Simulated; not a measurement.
# SiC (triplet): correlated methods under varied settings at distance Si1–C2 = 1.710 Å

Aim: run SiC (triplet) at one geometry under a spread of methods and options, and see what each costs and gives.

The runs use an electronic-structure code, Gaussian basis; the settings change from run to run.

25 further runs of the same task are left out: 3 for a known fault of the program, 21 that didn't finish, 1 set aside as unsound or not needed.

## Step 1: What is computed

The geometry derives from a PBE0/def2-TZVP stationary point (not a proven minimum). One bond is set to the value named and the two fragments are kept rigid.

2 atoms, charge 0, spin multiplicity 3.

Atoms are counted from 1 here; the program's logs count them from 0.

Bond lengths: Si1–C2 1.710 Å.

Geometry (Å):

```
Si    0.0000    0.0000    0.0000
C     0.0000    0.0000    1.7100
```

## Step 2: HF/6-31G

in.yaml reads:

```yaml
crystal:
  periodic: [false, false, false]
  atoms:
    - {symbol: Si, position_ang: [0.000000, 0.000000, 0.000000]}
    - {symbol: C, position_ang: [0.000000, 0.000000, 1.709998]}
basis:
  gaussian: {orbitals: 6-31G}
magnetization: {spin_polarized: false, initial_magnetization: 2}
hamiltonian: {xc: hf}
output: {orbitals: {seedname: orbitals}}
```

The run is started by

```
$ dft run in.yaml --threads 1 --pin off --events-out ev --progress --plain --max-ram 2393MiB
```

What it wrote:

```text
Functional definition: HF
  name "HF"
  cite "Fock, Z. Phys. 61, 126 (1930) doi:10.1007/BF01340294"
  parent pbe
  exchange = exact_x
  correlation = 0
267 factors; integrals over basis functions are off by at most 9.4e-5 eV
mean field evaluation 1: about -8884.4948 eV, gradient 1.0e1 eV
mean field evaluation 2: about -8884.4975 eV, gradient 1.0e1 eV
mean field evaluation 4: about -8885.4331 eV, gradient 2.4e0 eV
mean field evaluation 8: about -8885.7928 eV, gradient 3.5e-1 eV
mean field evaluation 16: about -8885.2537 eV, gradient 3.9e0 eV
mean field evaluation 32: about -8885.2672 eV, gradient 5.4e-1 eV
mean field evaluation 64: about -8881.9185 eV, gradient 1.1e1 eV
mean field -8885.79521313 eV, -326.5469510741 hartree, gradient 2.6e-5 eV, S^2 2.000000; 3 other end points of the search recorded, 0 dependent functions left out
reference -8885.79521313 eV, -326.5469510741 hartree; 11, 9 occupied and 11, 13 virtual orbitals, 267 factors
Total energy: -8885.79521313 eV, -326.5469510741 hartree
```

Wall time 0.24 s (1 thread of Arm Neoverse V1, shared host).

## Step 3: MRCISD+Q(relaxed)(2,4)/6-31G

Changes to in.yaml since step 2:

```diff
@@ -8,3 +8,3 @@
 magnetization: {spin_polarized: false, initial_magnetization: 2}
-hamiltonian: {xc: hf}
-output: {orbitals: {seedname: orbitals}}
+correlation: {method: fic_mrcisd_q_relaxed, electrons: valence, active_space: {window: {electrons: 2, orbitals: 4}, states: [{multiplicity: 3, weights: [1, 1, 0.5]}], root: 2}}
+accuracy: high
```

The command is unchanged.

What it wrote, cut to the lines that bear on the results:

```text
Functional definition: HF
  name "HF"
  cite "Fock, Z. Phys. 61, 126 (1930) doi:10.1007/BF01340294"
  parent pbe
[...]
466 factors; integrals over basis functions are off by at most 3.1e-9 eV
[...]
mean field -8885.79529734 eV, -326.5469541689 hartree, gradient 9.2e-8 eV, S^2 2.000000; 12 other end points of the search recorded, 0 dependent functions left out
reference -8885.79529734 eV, -326.5469541689 hartree; 11, 9 occupied and 11, 13 virtual orbitals, 466 factors
state -8885.60600282 eV, -326.5399977235 hartree
state -8881.97877251 eV, -326.4066994684 hartree
state -8881.97877251 eV, -326.4066994684 hartree
contracted CI cycle   1: correlation 0.00000000 eV, 0.0000000000 hartree, residual 1.05e1 eV
contracted CI cycle   2: correlation -2.36589836 eV, -0.0869451612 hartree, residual 2.75e0 eV
[...]
contracted CI cycle  40: correlation -2.34992769 eV, -0.0863582498 hartree, residual 1.56e-5 eV
contracted CI cycle  41: correlation -2.34992769 eV, -0.0863582498 hartree, residual 7.72e-6 eV
contracted CI cycle  42: correlation -2.34992769 eV, -0.0863582498 hartree, residual 6.36e-6 eV
contracted CI cycle  43: correlation -2.34992769 eV, -0.0863582498 hartree, residual 5.90e-6 eV
contracted CI cycle  44: correlation -2.34992769 eV, -0.0863582498 hartree, residual 4.12e-6 eV
contracted CI cycle  45: correlation -2.34992769 eV, -0.0863582498 hartree, residual 2.23e-6 eV
state -8881.97877251 eV, -326.4066994684 hartree; corrected -8884.60827300 eV, -326.5033318291 hartree
state -8881.97877251 eV, -326.4066994684 hartree; corrected -8884.60827300 eV, -326.5033318291 hartree
an earlier search ended where averaged states of different weights were degenerate, so these states were given the mean of their weights and the orbitals were optimised with it
Total energy: -8884.60827300 eV, -326.5033318291 hartree
```

It took 1.5 s on 1 thread of Arm Neoverse V1, shared host.

From the report: 8 determinants; active occupations (of the averaged states) 0.69, 0.69, 0.31, 0.31.

## Step 4: CCSD(T)/6-31G

in.yaml reads:

```yaml
crystal:
  periodic: [false, false, false]
  atoms:
    - {symbol: Si, position_ang: [0.000000, 0.000000, 0.000000]}
    - {symbol: C, position_ang: [0.000000, 0.000000, 1.709998]}
basis:
  gaussian: {orbitals: 6-31G}
magnetization: {spin_polarized: true, initial_magnetization: 2}
hamiltonian: {xc: {name: B3LYP}}
correlation: {method: ccsd_t, electrons: outside_noble_gas}
```

The command is unchanged.

What it wrote, cut to the lines that bear on the results:

```text
Functional definition: B3LYP
  name "B3LYP"
  cite "Stephens, Devlin, Chabalowski & Frisch, J. Phys. Chem. 98, 11623 (1994) doi:10.1021/j100096a001"
  cite "Becke, Phys. Rev. A 38, 3098 (1988) doi:10.1103/PhysRevA.38.3098"
  cite "Lee, Yang & Parr, Phys. Rev. B 37, 785 (1988) doi:10.1103/PhysRevB.37.785"
  cite "Vosko, Wilk & Nusair, Can. J. Phys. 58, 1200 (1980) doi:10.1139/p80-159"
[...]
267 factors; integrals over basis functions are off by at most 9.4e-5 eV
[...]
mean field -8907.50165845 eV, -327.3446482266 hartree, gradient 3.1e-6 eV, S^2 2.034609; 5 other end points of the search recorded, 0 dependent functions left out
6 core orbitals not correlated: weight in the atoms' cores, before any rotation towards them, 1.000 or more for the frozen orbitals, at most 0.000 for the correlated occupied ones
reference -8885.52340255 eV, -326.5369622196 hartree; 5, 3 occupied and 11, 13 virtual orbitals, 267 factors
second order -3.44464531 eV of doubles, -0.22621811 eV of singles
cycle   1  -3.49287206 eV  change    1.8e-1 eV  update   8.9e-2
[...]
cycle  14  -3.80842038 eV  change    2.1e-7 eV  update   3.4e-6
perturbative correction -0.18267019 eV, -0.0067130055 hartree
Total energy: -8889.51449311 eV, -326.6836320925 hartree
```

Wall time 1.6 s (1 thread of Arm Neoverse V1, shared host).

From the report: ⟨S²⟩ of the determinant 2.035 (pure triplet: 2.00); correlation -3.9911 eV; T1 0.018; largest double amplitude 0.16. The orbitals are Kohn-Sham ones, so correlation energy and T1 don't compare with those on Hartree-Fock orbitals.

## Step 5: CASSCF(8,6)/6-31G

in.yaml reads:

```yaml
crystal:
  periodic: [false, false, false]
  atoms:
    - {symbol: Si, position_ang: [0.000000, 0.000000, 0.000000]}
    - {symbol: C, position_ang: [0.000000, 0.000000, 1.709998]}
basis:
  gaussian: {orbitals: 6-31G}
magnetization: {spin_polarized: false, initial_magnetization: 2}
hamiltonian: {pseudopotentials: {relativity: none}}
correlation: {active_space: {window: {electrons: 8, orbitals: 6}, states: [{multiplicity: 3, weights: [1, 1, 1]}], root: 2}}
output: {forces: true}
```

The command is unchanged.

What it wrote, cut to the lines that bear on the results:

```text
Functional definition: HF
  name "HF"
  cite "Fock, Z. Phys. 61, 126 (1930) doi:10.1007/BF01340294"
  parent pbe
[...]
455 factors; integrals over basis functions are off by at most 7.5e-8 eV
[...]
mean field -8885.79529733 eV, -326.5469541683 hartree, gradient 2.8e-6 eV, S^2 2.000000; 12 other end points of the search recorded, 0 dependent functions left out
reference -8885.79529733 eV, -326.5469541683 hartree; 11, 9 occupied and 11, 13 virtual orbitals, 455 factors
state -8886.82293208 eV, -326.5847190491 hartree
state -8886.24041090 eV, -326.5633117905 hartree
state -8885.58476060 eV, -326.5392170863 hartree
[...]
Total energy: -8885.58476060 eV, -326.5392170863 hartree
Atom 0 at     0.000000     0.000000     0.000000 Å, force    -0.000000     0.000000    -4.204506 eV/Å
Atom 1 at     0.000000     0.000000     1.709998 Å, force    -0.000000     0.000000     4.204506 eV/Å
Dipole moment:     0.000000     0.000000    -0.444493 e Å
```

Wall time 1.1 s (1 thread of Arm Neoverse V1, shared host).

From the report: 225 determinants; active occupations (of the averaged states) 1.99, 1.97, 1.34, 1.33, 1.28, 0.08.

## Step 6: CCSDT(Q) on ROHF/6-31G

in.yaml reads:

```yaml
crystal:
  periodic: [false, false, false]
  atoms:
    - {symbol: Si, position_ang: [0.000000, 0.000000, 0.000000]}
    - {symbol: C, position_ang: [0.000000, 0.000000, 1.709998]}
basis:
  gaussian: {orbitals: 6-31G}
magnetization: {spin_polarized: false, initial_magnetization: 2}
hamiltonian: {pseudopotentials: {relativity: scalar}}
correlation: {method: ccsdt_q, electrons: valence, diis_vectors: 4}
scf: {lower_state_search: off}
```

The command is unchanged.

What it wrote, cut to the lines that bear on the results:

```text
Functional definition: HF
  name "HF"
  cite "Fock, Z. Phys. 61, 126 (1930) doi:10.1007/BF01340294"
  parent pbe
[...]
455 factors; integrals over basis functions are off by at most 7.5e-8 eV
[...]
mean field -8901.02092778 eV, -327.1064857672 hartree, gradient 2.8e-6 eV, S^2 2.000000; 0 other end points of the search recorded, 0 dependent functions left out
6 core orbitals not correlated: weight in the atoms' cores, before any rotation towards them, 1.000 or more for the frozen orbitals, at most 0.000 for the correlated occupied ones
reference -8901.02092778 eV, -327.1064857672 hartree; 5, 3 occupied and 11, 13 virtual orbitals, 455 factors
second order -2.89321514 eV of doubles, -0.04725058 eV of singles
cycle   1  -3.20905140 eV  change   -2.6e-1 eV  update   1.1e-1
[...]
cycle  29  -3.81202960 eV  change   -6.7e-7 eV  update   3.3e-7
perturbative correction -0.02554994 eV, -0.0009389431 hartree
Total energy: -8904.85850732 eV, -327.2475142141 hartree
Relativity: scalar
Checks for a lower state left out: stability, starts, cluster_reference, orbital_swaps, neighbouring_geometries, increment
```

It took 2.8 s on 1 thread of Arm Neoverse V1, shared host.

From the report: correlation -3.8376 eV; T1 0.058; largest double amplitude 0.17.

## Step 7: CCSD/6-31G

in.yaml reads:

```yaml
crystal:
  periodic: [false, false, false]
  atoms:
    - {symbol: Si, position_ang: [0.000000, 0.000000, 0.000000]}
    - {symbol: C, position_ang: [0.000000, 0.000000, 1.709998]}
basis:
  gaussian: {orbitals: 6-31G}
magnetization: {spin_polarized: true, initial_magnetization: 2}
hamiltonian: {xc: {name: r2SCAN}}
correlation: {method: ccsd, electrons: valence}
```

Launched as before.

What it wrote, cut to the lines that bear on the results:

```text
Functional definition: r2SCAN
  name "r2SCAN"
  cite "Furness, Kaplan, Ning, Perdew & Sun, J. Phys. Chem. Lett. 11, 8208 (2020) doi:10.1021/acs.jpclett.0c02405"
  cite "Furness, Kaplan, Ning, Perdew & Sun, J. Phys. Chem. Lett. 11, 9248 (2020) doi:10.1021/acs.jpclett.0c03077"
  parent r2scan
[...]
267 factors; integrals over basis functions are off by at most 9.4e-5 eV
[...]
mean field -8905.66073517 eV, -327.2769955439 hartree, gradient 5.1e-6 eV, S^2 2.056892; 9 other end points of the search recorded, 0 dependent functions left out
6 core orbitals not correlated: weight in the atoms' cores, before any rotation towards them, 1.000 or more for the frozen orbitals, at most 0.000 for the correlated occupied ones
reference -8885.66155826 eV, -326.5420393482 hartree; 5, 3 occupied and 11, 13 virtual orbitals, 267 factors
second order -3.31284426 eV of doubles, -0.20432257 eV of singles
cycle   1  -3.38167162 eV  change    1.4e-1 eV  update   8.8e-2
[...]
cycle  14  -3.68964928 eV  change   -6.8e-6 eV  update   5.9e-6
WARN: the results are in doubt because among natural orbitals full CI differs from the method by -0.142 eV
Total energy: -8889.35120753 eV, -326.6776314582 hartree
In doubt: among natural orbitals full CI differs from the method by -0.142 eV
```

Run time: 5 s. Hardware: 1 thread of Arm Neoverse V1, shared host.

From the report: ⟨S²⟩ of the determinant 2.057 (pure triplet: 2.00); correlation -3.6896 eV; T1 0.013; largest double amplitude 0.16. The orbitals are Kohn-Sham ones, so correlation energy and T1 don't compare with those on Hartree-Fock orbitals. Mind the lines of doubt at the end of the log.

## Step 8: MP2 on ROHF/STO-3G

in.yaml reads:

```yaml
crystal:
  periodic: [false, false, false]
  atoms:
    - {symbol: Si, position_ang: [0.000000, 0.000000, 0.000000]}
    - {symbol: C, position_ang: [0.000000, 0.000000, 1.709998]}
basis:
  gaussian: {orbitals: STO-3G}
magnetization: {spin_polarized: false, initial_magnetization: 2}
correlation: {method: mp2, electrons: outside_noble_gas}
output: {forces: true}
```

Launched as before.

What it wrote, cut to the lines that bear on the results:

```text
Functional definition: HF
  name "HF"
  cite "Fock, Z. Phys. 61, 126 (1930) doi:10.1007/BF01340294"
  parent pbe
[...]
157 factors; integrals over basis functions are off by at most 3.0e-5 eV
[...]
mean field -8782.45203269 eV, -322.7491592417 hartree, gradient 2.4e-6 eV, S^2 2.000000; 8 other end points of the search recorded, 0 dependent functions left out
[...]
unrestricted determinant -8783.63663280 eV, -322.7926924928 hartree, S^2 2.6457
6 core orbitals not correlated: weight in the atoms' cores, before any rotation towards them, 1.000 or more for the frozen orbitals, at most 0.000 for the correlated occupied ones
reference -8782.45203269 eV, -322.7491592417 hartree; 5, 3 occupied and 3, 5 virtual orbitals, 157 factors
second order -2.59089283 eV of doubles, -0.04113397 eV of singles
[...]
Total energy: -8785.08405950 eV, -322.8458844427 hartree
Atom 0 at     0.000000     0.000000     0.000000 Å, force     0.000000    -0.000000     1.340079 eV/Å
Atom 1 at     0.000000     0.000000     1.709998 Å, force    -0.000000     0.000000    -1.340079 eV/Å
Dipole moment:    -0.000000     0.000000    -0.175694 e Å
```

It took 0.24 s on 1 thread of Arm Neoverse V1, shared host.

## Step 9: BCCD on ROHF/6-31G

in.yaml reads:

```yaml
crystal:
  periodic: [false, false, false]
  atoms:
    - {symbol: Si, position_ang: [0.000000, 0.000000, 0.000000]}
    - {symbol: C, position_ang: [0.000000, 0.000000, 1.709998]}
basis:
  gaussian: {orbitals: 6-31G}
magnetization: {spin_polarized: false, initial_magnetization: 2}
hamiltonian: {pseudopotentials: {relativity: scalar}}
correlation: {method: bccd, electrons: valence, diis_vectors: 2}
scf: {omitted_lower_state_checks: [cluster_reference]}
```

Launched as before.

What it wrote, cut to the lines that bear on the results:

```text
Functional definition: HF
  name "HF"
  cite "Fock, Z. Phys. 61, 126 (1930) doi:10.1007/BF01340294"
  parent pbe
[...]
270 factors; integrals over basis functions are off by at most 8.3e-5 eV
[...]
mean field -8901.02084603 eV, -327.1064827631 hartree, gradient 5.7e-6 eV, S^2 2.000000; 12 other end points of the search recorded, 0 dependent functions left out
6 core orbitals not correlated: weight in the atoms' cores, before any rotation towards them, 1.000 or more for the frozen orbitals, at most 0.000 for the correlated occupied ones
reference -8901.02084603 eV, -327.1064827631 hartree; 5, 3 occupied and 11, 13 virtual orbitals, 270 factors
second order -2.89319437 eV of doubles, -0.04725100 eV of singles
cycle   1  -3.28303777 eV  change   -3.4e-1 eV  update   1.0e-1
[...]
cycle  26  -3.60275634 eV  change    9.5e-7 eV  update   6.0e-6
WARN: the results are in doubt because among natural orbitals full CI differs from the method by -0.137 eV
Total energy: -8904.62360237 eV, -327.2388816165 hartree
Relativity: scalar
In doubt: among natural orbitals full CI differs from the method by -0.137 eV
Checks for a lower state left out: cluster_reference
```

It took 0.78 s on 1 thread of Arm Neoverse V1, shared host.

From the report: correlation -3.6028 eV; largest double amplitude 0.16. Mind the lines of doubt at the end of the log.

## Step 10: NEVPT2(4,4)/6-31++G**

in.yaml reads:

```yaml
crystal:
  periodic: [false, false, false]
  atoms:
    - {symbol: Si, position_ang: [0.000000, 0.000000, 0.000000]}
    - {symbol: C, position_ang: [0.000000, 0.000000, 1.709998]}
basis:
  gaussian: {orbitals: "6-31++G**"}
magnetization: {spin_polarized: false, initial_magnetization: 2}
correlation: {method: sc_nevpt2, electrons: valence, active_space: {window: {electrons: 4, orbitals: 4}}}
output: {forces: true}
```

The command is unchanged.

What it wrote, cut to the lines that bear on the results:

```text
Functional definition: HF
  name "HF"
  cite "Fock, Z. Phys. 61, 126 (1930) doi:10.1007/BF01340294"
  parent pbe
[...]
360 factors; integrals over basis functions are off by at most 7.8e-4 eV
[...]
mean field -8886.85427883 eV, -326.5858710207 hartree, gradient 2.0e-6 eV, S^2 2.000000; 10 other end points of the search recorded, 0 dependent functions left out
reference -8886.85427883 eV, -326.5858710207 hartree; 11, 9 occupied and 31, 33 virtual orbitals, 360 factors
state -8887.78613397 eV, -326.6201160657 hartree
state -8887.78613397 eV, -326.6201160657 hartree; corrected -8891.35566112 eV, -326.7512937690 hartree
state -8887.33079869 eV, -326.6033828026 hartree
state -8887.33079869 eV, -326.6033828026 hartree; corrected -8891.37644120 eV, -326.7520574229 hartree
state -8887.33079869 eV, -326.6033828026 hartree; corrected -8891.37644120 eV, -326.7520574229 hartree
the orbitals are reached from a further start. From the first start the search ends at -8887.78613344 eV, -326.6201160462 hartree
[...]
WARN: the results are in doubt because another end's mean lies 0.455 eV lower, and its corrected mean 0.021 eV higher
Total energy: -8891.37644120 eV, -326.7520574229 hartree
Atom 0 at     0.000000     0.000000     0.000000 Å, force    -0.000000    -0.000000    -0.532066 eV/Å
Atom 1 at     0.000000     0.000000     1.709998 Å, force     0.000000     0.000000     0.532066 eV/Å
Dipole moment:     0.000000    -0.000000    -0.351617 e Å
In doubt: another end's mean lies 0.455 eV lower, and its corrected mean 0.021 eV higher
```

It took 2.7 s on 1 thread of Arm Neoverse V1, shared host.

From the report: 16 determinants; active occupations 1.94, 1.01, 0.99, 0.06. The program marks this result as in doubt; its last lines say why.

## Step 11: The runs in one table

Where basis and cores are those of an earlier FCI/6-31G run (-8889.6359 eV), and the state is the same kind, the miss against it is given. † marks a result that the program doubts.

| level | correlated | functions | energy (eV) | from FCI (meV) | time |
| --- | --- | --- | --- | --- | --- |
| HF/6-31G |  | 22 | -8885.7952 | 3840.7 | 0.24 s |
| MRCISD+Q(relaxed)(2,4)/6-31G (excited root 2 of an average) | valence | 22 | -8884.6083 |  | 1.5 s |
| CCSD(T)/6-31G (on B3LYP orbitals) | outside noble gas | 22 | -8889.5145 | 121.4 | 1.6 s |
| CASSCF(8,6)/6-31G (excited root 2 of an average) |  | 22 | -8885.5848 |  | 1.1 s |
| CCSDT(Q) on ROHF/6-31G (relativity set) | valence | 22 | -8904.8585 |  | 2.8 s |
| CCSD/6-31G (on r2SCAN orbitals) † | valence | 22 | -8889.3512 | 284.7 | 5 s |
| MP2 on ROHF/STO-3G | outside noble gas | 14 | -8785.0841 |  | 0.24 s |
| BCCD on ROHF/6-31G (relativity set) † | valence | 22 | -8904.6236 |  | 0.78 s |
| NEVPT2(4,4)/6-31++G** † | valence | 42 | -8891.3764 |  | 2.7 s |

## Step 12: Summary of results

```
quantity                                   value
    runs                                       9
quickest                        HF/6-31G, 0.24 s
 slowest  CCSD/6-31G (on r2SCAN orbitals) †, 5 s
```

In words: Total energies in different bases, with other cores or another treatment of relativity can't be set against each other. CCSD/6-31G (on r2SCAN orbitals) † took 21 times as long as HF/6-31G; the jobs differ in more than the method. Among the correlated runs with a miss given, it spans +121 to +285 meV. Hartree-Fock, CASSCF and CASCI lack dynamic correlation by design. Cores frozen from Kohn-Sham orbitals shift the total energy.
